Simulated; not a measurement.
fcc Cu, relaxed (plane waves) with several density functionals, some with dispersion corrections or non-local correlation. Each gives its own volume and its own bulk modulus:

```tsv
level	V0 (Å³/atom)	bulk modulus (GPa)	ln V0	ln B0
LDA	10.885	189	2.3874	5.2417
r²SCAN+rVV10	11.290	170	2.4239	5.1358
PBE-D3(BJ)	11.306	167	2.4253	5.1180
PBE-D4	11.399	164	2.4335	5.0999
revPBE	12.259	128	2.5063	4.8520
BLYP	12.686	116	2.5405	4.7536
```

Q: Fit a straight line to ln B0 against ln V0. What does it predict for rVV10, whose volume is 12.126 Å³/atom?

A: With x = ln V0 and y = ln B0: means 2.45282 and 5.03350; Σ(Δx Δy) = -0.0544, Σ(Δx²) = 0.0168, so the slope is -3.24. At x = 2.4954 the line gives y = 5.03350 + (-3.24) × (2.4954 − 2.45282) = 4.8955, or 134 GPa. The run with rVV10 gives 139 GPa, +3.7 % from the line. The rows used scatter about it by up to 0.9 %, while the largest value lies 63 % above the smallest.

Measured: 144 GPa (measured, 0 K value with the zero-point phonon effect removed, sources range from 140 to 145; as tabulated in Mejia-Rodriguez and Trickey (2018), arXiv:1807.09216).

The program's density-functional and Hartree–Fock values are scalar-relativistic unless marked +SOC, with PAW data made under PBE.

The program is a code for electronic structure.
